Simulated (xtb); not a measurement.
xtb input (GFN2-xTB):

```bash
xtb mol.xyz --gfn 2 --ohess tight --chrg 0 --uhf 0
```
mol.xyz:
```
3

C     -0.01354198    -0.00217082     0.00268820
N      0.02075764    -0.03686645     1.16548369
H      0.00776675    -0.02818747    -1.11313210
```

Output:

```
           -------------------------------------------------
          |                Calculation Setup                |
           -------------------------------------------------

           -------------------------------------------------
          |                 G F N 2 - x T B                 |
           -------------------------------------------------

        Reference                      10.1021/acs.jctc.8b01176
      * Hamiltonian:
        H0-scaling (s, p, d)           1.850000    2.230000    2.230000
        zeta-weighting                 0.500000
      * Dispersion:
        s8                             2.700000
        a1                             0.520000
        a2                             5.000000
        s9                             5.000000
      * Repulsion:
        kExp                           1.500000    1.000000
        rExp                           1.000000
      * Coulomb:
        alpha                          2.000000
        third order                    shell-resolved
        anisotropic                    true
        a3                             3.000000
        a5                             4.000000
        cn-shift                       1.200000
        cn-exp                         4.000000
        max-rad                        5.000000

          ...................................................
          :                      SETUP                      :
          :.................................................:
          :  # basis functions                   9          :
          :  # atomic orbitals                   9          :
          :  # shells                            5          :
          :  # electrons                        10          :
          :  max. iterations                   250          :
          :  Hamiltonian                  GFN2-xTB          :
          :  restarted?                      false          :
          :  GBSA solvation                  false          :
          :  PC potential                    false          :
          :  electronic temp.          300.0000000     K    :
          :  accuracy                    1.0000000          :
          :  -> integral cutoff          0.2500000E+02      :
          :  -> integral neglect         0.1000000E-07      :
          :  -> SCF convergence          0.1000000E-05 Eh   :
          :  -> wf. convergence          0.1000000E-03 e    :
          :  Broyden damping             0.4000000          :
          :  net charge                          0          :
          :  unpaired electrons                  0          :
          ...................................................

 iter      E             dE          RMSdq      gap      omega  full diag
   1     -5.5678805 -0.556788E+01  0.107E+01    6.19       0.0  T
   2     -5.5643639  0.351662E-02  0.764E+00    6.56       1.0  T
   3     -5.5721629 -0.779902E-02  0.481E+00    5.61       1.0  T
   4     -5.6027450 -0.305820E-01  0.742E-01    5.68       1.0  T
   5     -5.6032459 -0.500924E-03  0.149E-01    5.65       1.0  T
   6     -5.6032675 -0.215994E-04  0.118E-01    5.68       1.0  T
[...]
 q only:       -0.003       0.002      -0.505
   full:       -0.006       0.004      -1.032       2.622
molecular quadrupole (traceless):
                xx          xy          yy          xz          yz          zz
 q only:        0.192       0.000       0.192      -0.010       0.034      -0.384
  q+dip:       -0.169       0.000      -0.169      -0.011       0.063       0.338
   full:        0.781       0.001       0.780      -0.028       0.075      -1.561

           -------------------------------------------------
          |                Geometry Summary                 |
Molecule has the following symmetry elements: (Cinf) (sigma)
It seems to be the Cinfv point group
           -------------------------------------------------

      molecular mass/u    :       27.0253799
   center of mass at/Å    :        0.0081314      -0.0245659       0.5420733
  moments of inertia/u·Å² :        0.5597848E-08   0.1107887E+02   0.1107887E+02
rotational constants/cm⁻¹ :        0.3011449E+10   0.1521602E+01   0.1521602E+01

 * 1 selected distances

     #   Z          #   Z                                           value/Å
     1   6 C        2   7 N                                       1.1377223 (max)

 * 1 distinct bonds (by element types)

   Z      Z             #   av. dist./Å        max./Å        min./Å
   6 C    7 N           1     1.1377223     1.1377223     1.1377223

           -------------------------------------------------
          |               Frequency Printout                |
           -------------------------------------------------
 vibrational frequencies (cm⁻¹)
eigval :        0.00     0.00     0.00     0.00     0.00   776.60
eigval :      776.60  2294.16  3287.00
 reduced masses (amu)
   1: 12.15   2: 12.17   3: 12.63   4: 10.77   5: 10.75   6:  4.11   7:  4.11   8: 11.52
   9:  2.87
 IR intensities (km·mol⁻¹)
   1:  0.35   2:  0.32   3:  0.00   4: 25.91   5: 25.94   6: 10.28   7: 10.28   8: 25.38
   9:  9.23
 Raman intensities (Ä⁴*amu⁻¹)
   1:  0.00   2:  0.00   3:  0.00   4:  0.00   5:  0.00   6:  0.00   7:  0.00   8:  0.00
   9:  0.00
 output can be read by thermo (or use thermo option).
 writing <g98.out> molden fake output.
 recommended (thermochemical) frequency scaling factor: 1.0
           -------------------------------------------------
          |             Thermodynamic Functions             |
           -------------------------------------------------

cin symmetry found (for desy threshold:  0.10E+00) used in thermo

          ...................................................
          :                      SETUP                      :
          :.................................................:
          :  # frequencies                           4      :
          :  # imaginary freq.                       0      :
          :  linear?                              true      :
          :  only rotor calc.                    false      :
          :  symmetry                              cin      :
          :  rotational number                       1      :
          :  scaling factor                  1.0000000      :
          :  rotor cutoff                   50.0000000 cm⁻¹ :
          :  imag. cutoff                  -20.0000000 cm⁻¹ :
          :.................................................:

    mode    ω/cm⁻¹     T·S(HO)/kcal·mol⁻¹    T·S(FR)/kcal·mol⁻¹   T·S(vib)
   ------------------------------------------------------------------------
   ------------------------------------------------------------------------

   temp. (K)  partition function   enthalpy   heat capacity  entropy
                                   cal/mol     cal/K/mol   cal/K/mol   J/K/mol
 298.15  VIB   1.05                  107.319      1.384      0.455
         ROT   136.                  592.502      1.987     11.753
         INT   143.                  699.821      3.371     12.208
         TR   0.136E+27             1481.254      4.968     35.802
         TOT                        2181.0745     8.3395    48.0093   200.8707

       T/K    H(0)-H(T)+PV         H(T)/Eh          T*S/Eh         G(T)/Eh
   ------------------------------------------------------------------------
    298.15    0.347576E-02    0.197291E-01    0.228107E-01   -0.308170E-02
   ------------------------------------------------------------------------

         :::::::::::::::::::::::::::::::::::::::::::::::::::::
         ::                  THERMODYNAMIC                  ::
         :::::::::::::::::::::::::::::::::::::::::::::::::::::
         :: total free energy          -5.507147900296 Eh   ::
         ::.................................................::
         :: total energy               -5.504066202658 Eh   ::
         :: zero point energy           0.016253287779 Eh   ::
Note: The following floating-point exceptions are signalling: IEEE_DENORMAL
normal termination of xtb
         :: G(RRHO) w/o ZPVE           -0.019334985417 Eh   ::
         :: G(RRHO) contrib.           -0.003081697638 Eh   ::
         :::::::::::::::::::::::::::::::::::::::::::::::::::::

optimized geometry written to: xtbopt.xyz

           -------------------------------------------------
          | TOTAL ENERGY               -5.504066202658 Eh   |
          | TOTAL ENTHALPY             -5.484337151480 Eh   |
          | TOTAL FREE ENERGY          -5.507147900296 Eh   |
          | GRADIENT NORM               0.000339637177 Eh/α |
          | HOMO-LUMO GAP               5.948912178839 eV   |
           -------------------------------------------------

------------------------------------------------------------------------
------------------------------------------------------------------------
 total:
 SCF:
 ANC optimizer:
 analytical hessian:
```
